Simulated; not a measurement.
# NO (quartet): correlated methods under varied settings at distance N1–O2 = 1.673 Å

What do other methods and options give for NO (quartet) at this geometry, and how long do they take?

Program: an electronic-structure code, Gaussian basis. Level of theory: the settings change from run to run. These are calculated values, not measurements.

17 further runs of the same task are left out: 12 that didn't finish, 5 set aside as unsound or not needed.

## (1) The system

The geometry derives from a PBE0/def2-TZVP stationary point (not a proven minimum). One bond is set to the value named and the two fragments are kept rigid.

2 atoms, charge 0, spin multiplicity 4.

Atoms are counted from 1 here; the program's logs count them from 0.

No contacts short enough for the rule that draws bonds.

As a file:

```xyz
2
NO
N     0.0000    0.0000    0.0000
O     0.0000    0.0000    1.6730
```

## (2) MP2 on UHF/6-31G

The input, in.yaml:

```yaml
crystal:
  periodic: [false, false, false]
  atoms:
    - {symbol: N, position_ang: [0.000000, 0.000000, 0.000000]}
    - {symbol: O, position_ang: [0.000000, 0.000000, 1.673000]}
basis:
  gaussian: {orbitals: 6-31G}
magnetization: {spin_polarized: true, initial_magnetization: 3}
correlation: {method: mp2, electrons: all}
scf: {lower_state_search: off}
output: {forces: true}
```

Launch:

```console
$ dft run in.yaml --threads 1 --pin off --events-out ev --progress --plain --max-ram 2393MiB
```

Log:

```text
Functional definition: HF
  name "HF"
  cite "Fock, Z. Phys. 61, 126 (1930) doi:10.1007/BF01340294"
  parent pbe
  exchange = exact_x
  correlation = 0
these checks for a lower state are left out or cut short: starts, cluster_reference, orbital_swaps, neighbouring_geometries, increment
208 factors; integrals over basis functions are off by at most 9.7e-5 eV
mean field evaluation 1: about -3511.7376 eV, gradient 8.4e0 eV
mean field evaluation 2: about -3511.7450 eV, gradient 8.4e0 eV
mean field evaluation 4: about -3512.5173 eV, gradient 2.0e0 eV
mean field evaluation 8: about -3512.6597 eV, gradient 2.2e-1 eV
mean field evaluation 16: about -3512.9686 eV, gradient 6.2e-2 eV
mean field -3512.96680554 eV, -129.0991489292 hartree, gradient 3.0e-6 eV, S^2 4.132202; 0 other end points of the search recorded, 0 dependent functions left out
reference -3512.96680554 eV, -129.0991489292 hartree; 9, 6 occupied and 9, 12 virtual orbitals, 208 factors
second order -3.27671457 eV of doubles, -0.00000000 eV of singles
the calculation of the forces begins
Total energy: -3516.24352011 eV, -129.2195659685 hartree
Atom 0 at     0.000000     0.000000     0.000000 Å, force     0.000000     0.000000     4.673872 eV/Å
Atom 1 at     0.000000     0.000000     1.673000 Å, force     0.000000    -0.000000    -4.673872 eV/Å
Dipole moment:     0.000000    -0.000000    -0.214937 e Å
Checks for a lower state left out: starts, cluster_reference, orbital_swaps, neighbouring_geometries, increment
```

It took 0.12 s on 1 thread of Arm Neoverse V2, shared host.

From the report: ⟨S²⟩ of the determinant 4.132 (pure quartet: 3.75).

## (3) NEVPT4(SD)(7,6)/6-31G

The input, in.yaml:

```yaml
crystal:
  periodic: [false, false, false]
  atoms:
    - {symbol: N, position_ang: [0.000000, 0.000000, 0.000000]}
    - {symbol: O, position_ang: [0.000000, 0.000000, 1.673000]}
basis:
  gaussian: {orbitals: 6-31G}
magnetization: {spin_polarized: false, initial_magnetization: 3}
correlation: {method: fic_nevpt4_sd, electrons: all, active_space: {window: {electrons: 7, orbitals: 6}}}
accuracy: high
```

Launched as before.

Log, shortened:

```text
Functional definition: HF
  name "HF"
  cite "Fock, Z. Phys. 61, 126 (1930) doi:10.1007/BF01340294"
  parent pbe
[...]
356 factors; integrals over basis functions are off by at most 2.9e-9 eV
[...]
mean field -3512.53553300 eV, -129.0832999555 hartree, gradient 4.0e-8 eV, S^2 3.750000; 12 other end points of the search recorded, 0 dependent functions left out
reference -3512.53553300 eV, -129.0832999555 hartree; 9, 6 occupied and 9, 12 virtual orbitals, 356 factors
state -3514.54629422 eV, -129.1571940676 hartree
state -3514.54629422 eV, -129.1571940676 hartree; corrected -3517.70008296 eV, -129.2730936659 hartree
Total energy: -3517.70008296 eV, -129.2730936659 hartree
```

Wall time 0.87 s (1 thread of Arm Neoverse V2, shared host).

From the report: 22 determinants; active occupations 1.98, 1.82, 1.02, 1.01, 0.99, 0.18.

## (4) MP2 on UHF/6-31G*

The input, in.yaml:

```yaml
crystal:
  periodic: [false, false, false]
  atoms:
    - {symbol: N, position_ang: [0.000000, 0.000000, 0.000000]}
    - {symbol: O, position_ang: [0.000000, 0.000000, 1.673000]}
basis:
  gaussian: {orbitals: "6-31G*"}
magnetization: {spin_polarized: true, initial_magnetization: 3}
correlation: {method: mp2, electrons: all}
scf: {lower_state_search: off}
output: {forces: true}
```

Same command.

Log, shortened:

```text
Functional definition: HF
  name "HF"
  cite "Fock, Z. Phys. 61, 126 (1930) doi:10.1007/BF01340294"
  parent pbe
[...]
266 factors; integrals over basis functions are off by at most 7.1e-4 eV
[...]
mean field -3513.38466946 eV, -129.1145051450 hartree, gradient 8.2e-6 eV, S^2 3.981325; 0 other end points of the search recorded, 0 dependent functions left out
reference -3513.38466946 eV, -129.1145051450 hartree; 9, 6 occupied and 21, 24 virtual orbitals, 266 factors
second order -6.22874605 eV of doubles, -0.00000000 eV of singles
[...]
Total energy: -3519.61341551 eV, -129.3434073404 hartree
Atom 0 at     0.000000     0.000000     0.000000 Å, force     0.000000     0.000000    12.260631 eV/Å
Atom 1 at     0.000000     0.000000     1.673000 Å, force    -0.000000    -0.000000   -12.260631 eV/Å
Dipole moment:     0.000000    -0.000000    -0.272814 e Å
Checks for a lower state left out: starts, cluster_reference, orbital_swaps, neighbouring_geometries, increment
```

It took 0.21 s on 1 thread of Arm Neoverse V2, shared host.

From the report: ⟨S²⟩ of the determinant 3.981 (pure quartet: 3.75).

## (5) CASSCF(3,8)/6-31G

The input, in.yaml:

```yaml
crystal:
  periodic: [false, false, false]
  atoms:
    - {symbol: N, position_ang: [0.000000, 0.000000, 0.000000]}
    - {symbol: O, position_ang: [0.000000, 0.000000, 1.673000]}
basis:
  gaussian: {orbitals: 6-31G}
magnetization: {spin_polarized: false, initial_magnetization: 3}
hamiltonian: {pseudopotentials: {relativity: scalar}}
correlation: {active_space: {window: {electrons: 3, orbitals: 8}}}
output: {forces: true}
```

The command is unchanged.

Log, shortened:

```text
Functional definition: HF
  name "HF"
  cite "Fock, Z. Phys. 61, 126 (1930) doi:10.1007/BF01340294"
  parent pbe
[...]
208 factors; integrals over basis functions are off by at most 9.7e-5 eV
[...]
mean field -3514.62198921 eV, -129.1599758071 hartree, gradient 2.1e-6 eV, S^2 3.750000; 12 other end points of the search recorded, 0 dependent functions left out
reference -3514.62198921 eV, -129.1599758071 hartree; 9, 6 occupied and 9, 12 virtual orbitals, 208 factors
state -3514.72426929 eV, -129.1637345306 hartree
[...]
Total energy: -3514.72426929 eV, -129.1637345306 hartree
Relativity: scalar
Atom 0 at     0.000000     0.000000     0.000000 Å, force     0.000000     0.000000     3.263650 eV/Å
Atom 1 at     0.000000     0.000000     1.673000 Å, force    -0.000000    -0.000000    -3.263650 eV/Å
Dipole moment:     0.000000     0.000000    -0.225661 e Å
```

It took 2.9 s on 1 thread of Arm Neoverse V2, shared host.

From the report: 56 determinants; active occupations 1.00, 1.00, 1.00, 0.00, 0.00, 0.00, 0.00, 0.00.

## (6) CCSD(T) on ROHF/6-31G

in.yaml: that of step 5 with these lines changed.

```diff
@@ -8,4 +8,3 @@
 magnetization: {spin_polarized: false, initial_magnetization: 3}
-hamiltonian: {pseudopotentials: {relativity: scalar}}
-correlation: {active_space: {window: {electrons: 3, orbitals: 8}}}
+correlation: {method: ccsd_t, electrons: valence}
 output: {forces: true}
```

Same command.

Log, shortened:

```text
Functional definition: HF
  name "HF"
  cite "Fock, Z. Phys. 61, 126 (1930) doi:10.1007/BF01340294"
  parent pbe
[...]
208 factors; integrals over basis functions are off by at most 9.7e-5 eV
[...]
mean field -3512.53533010 eV, -129.0832924991 hartree, gradient 2.1e-6 eV, S^2 3.750000; 13 other end points of the search recorded, 0 dependent functions left out
[...]
determinant -3512.53533010 eV, -129.0832924991 hartree, with singles and doubles -3517.54242612 eV, -129.2672998840 hartree
determinant -3511.11951851 eV, -129.0312623828 hartree, with singles and doubles -3515.81099094 eV, -129.2036708146 hartree
determinant -3510.05172979 eV, -128.9920218712 hartree, with singles and doubles -3515.44059498 eV, -129.1900590144 hartree
determinant -3509.31706437 eV, -128.9650234150 hartree, with singles and doubles -3512.98983692 eV, -129.0999953168 hartree
determinant -3508.56867558 eV, -128.9375206342 hartree, with singles and doubles -3513.63883789 eV, -129.1238456627 hartree
determinant -3507.64556430 eV, -128.9035969205 hartree, with singles and doubles -3511.87514031 eV, -129.0590309721 hartree
2 core orbitals not correlated: weight in the atoms' cores, before any rotation towards them, 1.000 or more for the frozen orbitals, at most 0.000 for the correlated occupied ones
reference -3512.53533010 eV, -129.0832924991 hartree; 7, 4 occupied and 9, 12 virtual orbitals, 208 factors
second order -4.24129327 eV of doubles, -0.07651726 eV of singles
cycle   1  -5.00764199 eV  change   -5.5e-4 eV  update   3.6e-3
[...]
cycle  13  -5.01750457 eV  change    1.3e-6 eV  update   8.0e-7
perturbative correction -0.15791820 eV, -0.0058033868 hartree
[...]
Total energy: -3517.71075287 eV, -129.2734857780 hartree
Atom 0 at     0.000000     0.000000     0.000000 Å, force     0.000000     0.000000     1.108280 eV/Å
Atom 1 at     0.000000     0.000000     1.673000 Å, force     0.000000     0.000000    -1.108280 eV/Å
Dipole moment:     0.000000    -0.000000    -0.084938 e Å
```

Run time: 1.1 s. Hardware: 1 thread of Arm Neoverse V2, shared host.

From the report: correlation -5.1754 eV; T1 0.038; largest double amplitude 0.19.

## (7) CISD/def2-SVP

The input, in.yaml:

```yaml
crystal:
  periodic: [false, false, false]
  atoms:
    - {symbol: N, position_ang: [0.000000, 0.000000, 0.000000]}
    - {symbol: O, position_ang: [0.000000, 0.000000, 1.673000]}
basis:
  gaussian: {orbitals: def2-SVP}
magnetization: {spin_polarized: false, initial_magnetization: 3}
correlation: {active_space: {ras: {orbitals: [4, 3, 19], electrons: 11, max_holes: 2, max_particles: 2}, fixed_orbitals: true}}
output: {forces: true}
```

The command is unchanged.

Log, shortened:

```text
Functional definition: HF
  name "HF"
  cite "Fock, Z. Phys. 61, 126 (1930) doi:10.1007/BF01340294"
  parent pbe
[...]
269 factors; integrals over basis functions are off by at most 1.3e-3 eV
[...]
mean field -3509.91670317 eV, -128.9870597345 hartree, gradient 2.5e-6 eV, S^2 3.750000; 12 other end points of the search recorded, 0 dependent functions left out
reference -3509.91670317 eV, -128.9870597345 hartree; 9, 6 occupied and 19, 22 virtual orbitals, 269 factors
state -3517.35635943 eV, -129.2604620594 hartree
[...]
Total energy: -3517.35635943 eV, -129.2604620594 hartree
Atom 0 at     0.000000     0.000000     0.000000 Å, force    -0.000000    -0.000000     3.768102 eV/Å
Atom 1 at     0.000000     0.000000     1.673000 Å, force     0.000000     0.000000    -3.768102 eV/Å
Dipole moment:     0.000000    -0.000000    -0.109108 e Å
```

It took 3 s on 1 thread of Arm Neoverse V2, shared host.

From the report: 19,778 determinants.

## (8) All runs side by side

Where basis and cores are those of an earlier FCI/6-31G run (-3517.7848 eV), and the state is the same kind, the miss against it is given.

```tsv
level	correlated	functions	energy (eV)	from FCI (meV)	time
MP2 on UHF/6-31G	all	18	-3516.2435		0.12 s
NEVPT4(SD)(7,6)/6-31G	all	18	-3517.7001		0.87 s
MP2 on UHF/6-31G*	all	30	-3519.6134		0.21 s
CASSCF(3,8)/6-31G (relativity set)		18	-3514.7243		2.9 s
CCSD(T) on ROHF/6-31G	valence	18	-3517.7108	74.1	1.1 s
CISD/def2-SVP	outside noble gas	28	-3517.3564		3 s
```

## (9) Results

```
quantity                     value
    runs                         6
quickest  MP2 on UHF/6-31G, 0.12 s
 slowest        CISD/def2-SVP, 3 s
```

What this shows: Total energies in different bases, with other cores or another treatment of relativity can't be set against each other. CISD/def2-SVP took 25 times as long as MP2 on UHF/6-31G; the jobs differ in more than the method.
